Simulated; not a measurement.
# BNH (doublet): correlated methods under varied settings at distance B1–H3 = 1.068 Å

What do other methods and options give for BNH (doublet) at this geometry, and how long do they take?

The runs use an electronic-structure code, Gaussian basis; the settings change from run to run.

18 further runs of the same task are left out: 11 that didn't finish, 7 set aside as unsound or not needed. Runs told in other sessions of the task aren't counted.

## Step 1: The geometry

The geometry derives from a PBE0/def2-TZVP stationary point (not a proven minimum). One bond is set to the value named and the two fragments are kept rigid.

3 atoms, charge 0, spin multiplicity 2.

Atoms are counted from 1 here; the program's logs count them from 0.

Bond lengths: B1–N2 1.306 Å, B1–H3 1.068 Å. Angles: N2–B1–H3 180.0°.

## Step 2: BCCD(T) on ROHF/6-31G*

Input file in.yaml:

```yaml
crystal:
  periodic: [false, false, false]
  atoms:
    - {symbol: B, position_ang: [0.000000, 0.000000, 0.079221]}
    - {symbol: N, position_ang: [0.000000, 0.000000, -1.226441]}
    - {symbol: H, position_ang: [0.000000, 0.000000, 1.147221]}
basis:
  gaussian: {orbitals: "6-31G*"}
magnetization: {spin_polarized: false, initial_magnetization: 1}
correlation: {method: bccd_t, electrons: all, diis_vectors: 12}
```

Run with:

```bash
dft run in.yaml --threads 1 --pin off --events-out ev --progress --plain --max-ram 2393MiB
```

Log, shortened:

```text
Functional definition: HF
  name "HF"
  cite "Fock, Z. Phys. 61, 126 (1930) doi:10.1007/BF01340294"
  parent pbe
[...]
311 factors; integrals over basis functions are off by at most 6.5e-4 eV
[...]
mean field -2166.66536710 eV, -79.6234836224 hartree, gradient 1.7e-6 eV, S^2 0.750000; 6 other end points of the search recorded, 0 dependent functions left out
[...]
determinant -2166.66536710 eV, -79.6234836224 hartree, with singles and doubles -2172.93607929 eV, -79.8539280450 hartree
determinant -2165.28320029 eV, -79.5726899289 hartree, with singles and doubles -2171.95591425 eV, -79.8179076441 hartree
reference -2166.66536710 eV, -79.6234836224 hartree; 7, 6 occupied and 25, 26 virtual orbitals, 311 factors
second order -5.65138443 eV of doubles, -0.04773793 eV of singles
cycle   1  -6.25192405 eV  change    1.9e-2 eV  update   1.4e-2
[...]
cycle   9  -6.25209550 eV  change    1.5e-6 eV  update   1.0e-5
perturbative correction -0.22482398 eV, -0.0082621290 hartree
Total energy: -2173.14228659 eV, -79.8615060233 hartree
```

Run time: 1.5 s. Hardware: 1 thread of Intel Xeon at 2.80GHz, shared host.

From the report: correlation -6.4769 eV; largest double amplitude 0.10.

## Step 3: CASSCF(7,4)/6-31G

in.yaml: that of step 2 with these lines changed.

```diff
@@ -7,4 +7,6 @@
 basis:
-  gaussian: {orbitals: "6-31G*"}
+  gaussian: {orbitals: 6-31G}
 magnetization: {spin_polarized: false, initial_magnetization: 1}
-correlation: {method: bccd_t, electrons: all, diis_vectors: 12}
+correlation: {active_space: {window: {electrons: 7, orbitals: 4}}}
+accuracy: high
+output: {forces: true}
```

Launched as before.

Log, shortened:

```text
Functional definition: HF
  name "HF"
  cite "Fock, Z. Phys. 61, 126 (1930) doi:10.1007/BF01340294"
  parent pbe
[...]
460 factors; integrals over basis functions are off by at most 3.5e-9 eV
[...]
mean field -2165.70764414 eV, -79.5882879527 hartree, gradient 1.8e-8 eV, S^2 0.750000; 6 other end points of the search recorded, 0 dependent functions left out
reference -2165.70764414 eV, -79.5882879527 hartree; 7, 6 occupied and 13, 14 virtual orbitals, 460 factors
state -2165.70764414 eV, -79.5882879527 hartree
[...]
Total energy: -2165.70764414 eV, -79.5882879527 hartree
Atom 0 at     0.000000     0.000000     0.079221 Å, force     0.000000    -0.000000    -3.482308 eV/Å
Atom 1 at     0.000000     0.000000    -1.226441 Å, force    -0.000000     0.000000     0.032789 eV/Å
Atom 2 at     0.000000     0.000000     1.147221 Å, force    -0.000000     0.000000     3.449519 eV/Å
Dipole moment:    -0.000000     0.000000     0.685087 e Å
```

Wall time 0.57 s (1 thread of Intel Xeon at 2.80GHz, shared host).

From the report: 4 determinants; active occupations 2.00, 2.00, 2.00, 1.00. With so small a space the active step adds no correlation: the energy is the mean field's.

## Step 4: NEVPT4(SD)(1,9)/6-31G

in.yaml: that of step 3 with these lines changed.

```diff
@@ -9,4 +9,2 @@
 magnetization: {spin_polarized: false, initial_magnetization: 1}
-correlation: {active_space: {window: {electrons: 7, orbitals: 4}}}
-accuracy: high
-output: {forces: true}
+correlation: {method: fic_nevpt4_sd, electrons: valence, active_space: {window: {electrons: 1, orbitals: 9}, states: [{multiplicity: 2, weights: [1, 1]}]}}
```

Same command.

Log, shortened:

```text
Functional definition: HF
  name "HF"
  cite "Fock, Z. Phys. 61, 126 (1930) doi:10.1007/BF01340294"
  parent pbe
[...]
446 factors; integrals over basis functions are off by at most 7.3e-8 eV
[...]
mean field -2165.70764415 eV, -79.5882879532 hartree, gradient 2.8e-6 eV, S^2 0.750000; 6 other end points of the search recorded, 0 dependent functions left out
reference -2165.70764415 eV, -79.5882879532 hartree; 7, 6 occupied and 13, 14 virtual orbitals, 446 factors
state -2165.54019209 eV, -79.5821342035 hartree
state -2158.58508199 eV, -79.3265386216 hartree
state -2165.54019209 eV, -79.5821342035 hartree; corrected -2169.83472923 eV, -79.7399555325 hartree
state -2158.58508199 eV, -79.3265386216 hartree; corrected -2161.98585722 eV, -79.4515148063 hartree
WARN: 7 active orbitals are nearly empty or full. The corrections depend on them more than the energy does, and are more stable in an active space without them
Total energy: -2165.91029323 eV, -79.5957351694 hartree
```

It took 2.4 s on 1 thread of Intel Xeon at 2.80GHz, shared host; peak memory 0.32 GiB.

From the report: 3 determinants; active occupations (of the averaged states) 0.50, 0.50, 0.00, 0.00, 0.00, 0.00, 0.00, 0.00, 0.00. The report marks this result as in doubt.

## Step 5: CCSDT(Q) on UHF/6-31G

Input file in.yaml:

```yaml
crystal:
  periodic: [false, false, false]
  atoms:
    - {symbol: B, position_ang: [0.000000, 0.000000, 0.079221]}
    - {symbol: N, position_ang: [0.000000, 0.000000, -1.226441]}
    - {symbol: H, position_ang: [0.000000, 0.000000, 1.147221]}
basis:
  gaussian: {orbitals: 6-31G}
magnetization: {spin_polarized: true, initial_magnetization: 1}
correlation: {method: ccsdt_q, electrons: valence, diis_vectors: 4}
```

Same command.

Log, shortened:

```text
Functional definition: HF
  name "HF"
  cite "Fock, Z. Phys. 61, 126 (1930) doi:10.1007/BF01340294"
  parent pbe
[...]
446 factors; integrals over basis functions are off by at most 7.3e-8 eV
[...]
mean field -2165.75900046 eV, -79.5901752626 hartree, gradient 2.7e-6 eV, S^2 0.815486; 10 other end points of the search recorded, 0 dependent functions left out
determinant -2165.75900046 eV, -79.5901752626 hartree, with singles and doubles -2169.88090004 eV, -79.7416522783 hartree
determinant -2164.84727900 eV, -79.5566701170 hartree, with singles and doubles -2169.25797221 eV, -79.7187601030 hartree
2 core orbitals not correlated: weight in the atoms' cores, before any rotation towards them, 1.000 or more for the frozen orbitals, at most 0.000 for the correlated occupied ones
reference -2165.75900046 eV, -79.5901752626 hartree; 5, 4 occupied and 13, 14 virtual orbitals, 446 factors
second order -3.58647814 eV of doubles, -0.00000000 eV of singles
cycle   1  -3.80084286 eV  change   -2.1e-1 eV  update   8.4e-2
[...]
cycle  24  -4.26747774 eV  change   -5.2e-8 eV  update   5.6e-7
perturbative correction -0.01439684 eV, -0.0005290742 hartree
Total energy: -2170.04087504 eV, -79.7475312511 hartree
```

It took 3.2 s on 1 thread of Intel Xeon at 2.80GHz, shared host.

From the report: ⟨S²⟩ of the determinant 0.815 (pure doublet: 0.75); correlation -4.2819 eV; T1 0.035; largest double amplitude 0.13.

## Step 6: CCSDT(Q)/B on UHF/STO-3G

in.yaml: that of step 5 with these lines changed.

```diff
@@ -7,4 +7,4 @@
 basis:
-  gaussian: {orbitals: 6-31G}
+  gaussian: {orbitals: STO-3G}
 magnetization: {spin_polarized: true, initial_magnetization: 1}
-correlation: {method: ccsdt_q, electrons: valence, diis_vectors: 4}
+correlation: {method: ccsdt_q_b, electrons: outside_noble_gas}
```

Launched as before.

Log, shortened:

```text
Functional definition: HF
  name "HF"
  cite "Fock, Z. Phys. 61, 126 (1930) doi:10.1007/BF01340294"
  parent pbe
[...]
167 factors; integrals over basis functions are off by at most 3.8e-8 eV
[...]
mean field -2138.54140540 eV, -78.5899470932 hartree, gradient 1.0e-6 eV, S^2 0.919261; 9 other end points of the search recorded, 0 dependent functions left out
determinant -2138.54140540 eV, -78.5899470932 hartree, with singles and doubles -2141.48913889 eV, -78.6982743006 hartree
determinant -2137.70588727 eV, -78.5592423679 hartree, with singles and doubles -2141.09011416 eV, -78.6836104125 hartree
determinant -2138.54140540 eV, -78.5899470932 hartree, with singles and doubles -2141.49279101 eV, -78.6984085137 hartree
determinant -2137.70588727 eV, -78.5592423679 hartree, with singles and doubles -2141.08923365 eV, -78.6835780543 hartree
2 core orbitals not correlated: weight in the atoms' cores, before any rotation towards them, 1.000 or more for the frozen orbitals, at most 0.000 for the correlated occupied ones
reference -2138.54140540 eV, -78.5899470932 hartree; 5, 4 occupied and 4, 5 virtual orbitals, 167 factors
second order -2.06291485 eV of doubles, -0.00000000 eV of singles
cycle   1  -2.41337313 eV  change   -3.5e-1 eV  update   8.9e-2
[...]
cycle  16  -3.04524132 eV  change    1.5e-7 eV  update   6.8e-7
perturbative correction -0.00269760 eV, -0.0000991348 hartree
Total energy: -2141.58934432 eV, -78.7019567824 hartree
```

It took 2.4 s on 1 thread of Intel Xeon at 2.80GHz, shared host.

From the report: ⟨S²⟩ of the determinant 0.919 (pure doublet: 0.75); correlation -3.0479 eV; T1 0.055; largest double amplitude 0.18.

## Step 7: CCSD(T) on ROHF/6-31G

Input file in.yaml:

```yaml
crystal:
  periodic: [false, false, false]
  atoms:
    - {symbol: B, position_ang: [0.000000, 0.000000, 0.079221]}
    - {symbol: N, position_ang: [0.000000, 0.000000, -1.226441]}
    - {symbol: H, position_ang: [0.000000, 0.000000, 1.147221]}
basis:
  gaussian: {orbitals: 6-31G}
magnetization: {spin_polarized: false, initial_magnetization: 1}
correlation: {method: ccsd_t, electrons: valence}
scf: {lower_state_search: full}
output: {forces: true}
```

Launched as before.

Log, shortened:

```text
Functional definition: HF
  name "HF"
  cite "Fock, Z. Phys. 61, 126 (1930) doi:10.1007/BF01340294"
  parent pbe
[...]
290 factors; integrals over basis functions are off by at most 1.7e-4 eV
[...]
mean field -2165.70758710 eV, -79.5882858566 hartree, gradient 2.8e-6 eV, S^2 0.750000; 12 other end points of the search recorded, 0 dependent functions left out
[...]
determinant -2165.70758710 eV, -79.5882858566 hartree, with singles and doubles -2169.87628942 eV, -79.7414828412 hartree
determinant -2164.56379578 eV, -79.5462523008 hartree, with singles and doubles -2169.25867058 eV, -79.7187857675 hartree
2 core orbitals not correlated: weight in the atoms' cores, before any rotation towards them, 1.000 or more for the frozen orbitals, at most 0.000 for the correlated occupied ones
reference -2165.70758710 eV, -79.5882858566 hartree; 5, 4 occupied and 13, 14 virtual orbitals, 290 factors
second order -3.72855129 eV of doubles, -0.01111704 eV of singles
cycle   1  -4.16915513 eV  change   -4.5e-4 eV  update   1.1e-3
[...]
cycle   9  -4.16997163 eV  change    5.1e-7 eV  update   4.6e-7
perturbative correction -0.12623705 eV, -0.0046391262 hartree
[...]
Total energy: -2170.00379579 eV, -79.7461686138 hartree
Atom 0 at     0.000000     0.000000     0.079221 Å, force     0.000000     0.000000    -1.576196 eV/Å
Atom 1 at     0.000000     0.000000    -1.226441 Å, force    -0.000000     0.000000    -2.404325 eV/Å
Atom 2 at     0.000000     0.000000     1.147221 Å, force     0.000000     0.000000     3.980521 eV/Å
Dipole moment:     0.000000     0.000000     0.532522 e Å
```

Wall time 1.2 s (1 thread of Intel Xeon at 2.80GHz, shared host).

From the report: correlation -4.2962 eV; T1 0.023; largest double amplitude 0.12.

## Step 8: CASCI(9,7)/6-31G

in.yaml: that of step 7 with these lines changed.

```diff
@@ -7,6 +7,5 @@
 basis:
-  gaussian: {orbitals: 6-31G}
+  gaussian: {orbitals: 6-31G, fitting: {mean_field: def2-universal-jkfit}}
 magnetization: {spin_polarized: false, initial_magnetization: 1}
-correlation: {method: ccsd_t, electrons: valence}
-scf: {lower_state_search: full}
+correlation: {active_space: {window: {electrons: 9, orbitals: 7}, fixed_orbitals: true}}
 output: {forces: true}
```

Launched as before.

Log, shortened:

```text
Functional definition: HF
  name "HF"
  cite "Fock, Z. Phys. 61, 126 (1930) doi:10.1007/BF01340294"
  parent pbe
[...]
170 factors; integrals over basis functions are off by at most 1.9e-2 eV
[...]
mean field -2165.70726087 eV, -79.5882738680 hartree, gradient 1.5e-6 eV, S^2 0.750000; 6 other end points of the search recorded, 0 dependent functions left out
reference -2165.70726087 eV, -79.5882738680 hartree; 7, 6 occupied and 13, 14 virtual orbitals, 170 factors
state -2166.61715334 eV, -79.6217117993 hartree
[...]
Total energy: -2166.61715334 eV, -79.6217117993 hartree
Atom 0 at     0.000000     0.000000     0.079221 Å, force    -0.000000     0.000000    -1.943185 eV/Å
Atom 1 at     0.000000     0.000000    -1.226441 Å, force     0.000000     0.000000    -1.493335 eV/Å
Atom 2 at     0.000000     0.000000     1.147221 Å, force     0.000000    -0.000000     3.436520 eV/Å
Dipole moment:     0.000000    -0.000000     0.562449 e Å
```

Wall time 0.21 s (1 thread of Intel Xeon at 2.80GHz, shared host).

From the report: 186 determinants; active occupations 2.00, 2.00, 1.99, 1.94, 0.99, 0.06, 0.02.

## Step 9: CCSD on ROHF/cc-pVDZ

Input file in.yaml:

```yaml
crystal:
  periodic: [false, false, false]
  atoms:
    - {symbol: B, position_ang: [0.000000, 0.000000, 0.079221]}
    - {symbol: N, position_ang: [0.000000, 0.000000, -1.226441]}
    - {symbol: H, position_ang: [0.000000, 0.000000, 1.147221]}
basis:
  gaussian: {orbitals: cc-pVDZ, point_charges: [{charge: 0.50, position_ang: [4.238, 0.915, -0.338]}]}
magnetization: {spin_polarized: false, initial_magnetization: 1}
correlation: {method: ccsd, electrons: all}
output: {forces: true}
```

Same command.

Log, shortened:

```text
Functional definition: HF
  name "HF"
  cite "Fock, Z. Phys. 61, 126 (1930) doi:10.1007/BF01340294"
  parent pbe
[...]
311 factors; integrals over basis functions are off by at most 1.2e-3 eV
[...]
mean field -2166.87121165 eV, -79.6310482700 hartree, gradient 6.7e-6 eV, S^2 0.750000; 10 other end points of the search recorded, 0 dependent functions left out
[...]
determinant -2166.87121165 eV, -79.6310482700 hartree, with singles and doubles -2173.12138791 eV, -79.8607380113 hartree
determinant -2166.81248703 eV, -79.6288901802 hartree, with singles and doubles -2173.06555488 eV, -79.8586861850 hartree
determinant -2165.46839307 eV, -79.5794956382 hartree, with singles and doubles -2172.14599933 eV, -79.8248931421 hartree
determinant -2166.87121165 eV, -79.6310482700 hartree, with singles and doubles -2173.12217766 eV, -79.8607670340 hartree
determinant -2166.81248703 eV, -79.6288901802 hartree, with singles and doubles -2173.06636203 eV, -79.8587158473 hartree
reference -2166.87121165 eV, -79.6310482700 hartree; 7, 6 occupied and 26, 27 virtual orbitals, 311 factors
second order -5.58472924 eV of doubles, -0.04896301 eV of singles
cycle   1  -6.25096415 eV  change    1.9e-6 eV  update   1.6e-6
[...]
cycle   7  -6.25096149 eV  change   -3.4e-8 eV  update   2.2e-8
[...]
Total energy: -2173.12217314 eV, -79.8607668678 hartree
Atom 0 at     0.000000     0.000000     0.079221 Å, force    -0.079829    -0.017235    -3.201822 eV/Å
Atom 1 at     0.000000     0.000000    -1.226441 Å, force     0.121128     0.026152    -1.023836 eV/Å
Atom 2 at     0.000000     0.000000     1.147221 Å, force    -0.024748    -0.005343     4.267582 eV/Å
Dipole moment:    -0.046803    -0.010105     0.505685 e Å
```

Wall time 3.9 s (1 thread of Intel Xeon at 2.80GHz, shared host).

From the report: correlation -6.2510 eV; T1 0.018; largest double amplitude 0.10.

## Step 10: CCSDT on ROHF/cc-pVDZ

Input file in.yaml:

```yaml
crystal:
  periodic: [false, false, false]
  atoms:
    - {symbol: B, position_ang: [0.000000, 0.000000, 0.079221]}
    - {symbol: N, position_ang: [0.000000, 0.000000, -1.226441]}
    - {symbol: H, position_ang: [0.000000, 0.000000, 1.147221]}
basis:
  gaussian: {orbitals: cc-pVDZ}
magnetization: {spin_polarized: false, initial_magnetization: 1}
correlation: {method: ccsdt, electrons: outside_noble_gas}
output: {forces: true}
```

Same command.

Log, shortened:

```text
Functional definition: HF
  name "HF"
  cite "Fock, Z. Phys. 61, 126 (1930) doi:10.1007/BF01340294"
  parent pbe
[...]
570 factors; integrals over basis functions are off by at most 2.1e-7 eV
[...]
mean field -2166.85057965 eV, -79.6302900580 hartree, gradient 3.1e-6 eV, S^2 0.750000; 6 other end points of the search recorded, 0 dependent functions left out
[...]
determinant -2166.85057965 eV, -79.6302900580 hartree, with singles and doubles -2173.00512141 eV, -79.8564652961 hartree
determinant -2165.44309182 eV, -79.5785658343 hartree, with singles and doubles -2172.02182386 eV, -79.8203297776 hartree
2 core orbitals not correlated: weight in the atoms' cores, before any rotation towards them, 1.000 or more for the frozen orbitals, at most 0.000 for the correlated occupied ones
reference -2166.85057965 eV, -79.6302900580 hartree; 5, 4 occupied and 26, 27 virtual orbitals, 570 factors
second order -5.48142996 eV of doubles, -0.04837369 eV of singles
cycle   1  -5.89236663 eV  change   -3.6e-1 eV  update   8.1e-2
[...]
cycle  17  -6.38460676 eV  change   -5.1e-8 eV  update   7.7e-7
[...]
Total energy: -2173.23518641 eV, -79.8649200288 hartree
Atom 0 at     0.000000     0.000000     0.079221 Å, force     0.000000     0.000000    -2.847962 eV/Å
Atom 1 at     0.000000     0.000000    -1.226441 Å, force    -0.000000    -0.000000    -1.459424 eV/Å
Atom 2 at     0.000000     0.000000     1.147221 Å, force    -0.000000    -0.000000     4.307386 eV/Å
Dipole moment:     0.000000     0.000000     0.490095 e Å
```

Run time: 30 s. Hardware: 1 thread of Intel Xeon at 2.80GHz, shared host; peak memory 0.46 GiB.

From the report: correlation -6.3846 eV; T1 0.021; largest double amplitude 0.11.

## Step 11: The runs in one table

Where basis and cores are those of an earlier FCI/6-31G run (-2170.0400 eV), and the records show the same count of frozen orbitals and kind of state, the miss against it is given; a blank cell means that this couldn't be shown. † marks a result that the program doubts.

```tsv
level	correlated	functions	energy (eV)	from FCI (meV)	time
BCCD(T) on ROHF/6-31G*	all	32	-2173.1423		1.5 s
CASSCF(7,4)/6-31G		20	-2165.7076	4332.4	0.57 s
NEVPT4(SD)(1,9)/6-31G (mean of several states) †	valence	20	-2165.9103		2.4 s
CCSDT(Q) on UHF/6-31G	valence	20	-2170.0409	-0.8	3.2 s
CCSDT(Q)/B on UHF/STO-3G	outside noble gas	11	-2141.5893		2.4 s
CCSD(T) on ROHF/6-31G	valence	20	-2170.0038	36.2	1.2 s
CASCI(9,7)/6-31G		20	-2166.6172	3422.9	0.21 s
CCSD on ROHF/cc-pVDZ (beside a point charge)	all	33	-2173.1222		3.9 s
CCSDT on ROHF/cc-pVDZ	outside noble gas	33	-2173.2352		30 s
```

## Step 12: Results

| quantity | value |
| --- | --- |
| runs | 9 |
| quickest | CASCI(9,7)/6-31G, 0.21 s |
| slowest | CCSDT on ROHF/cc-pVDZ, 30 s |

What this shows: Total energies in different bases, with other cores or another treatment of relativity can't be set against each other. CCSDT on ROHF/cc-pVDZ took 143 times as long as CASCI(9,7)/6-31G; the jobs differ in more than the method. Among the correlated runs with a miss given, it spans -1 to +36 meV. Hartree-Fock, CASSCF and CASCI lack dynamic correlation by design.
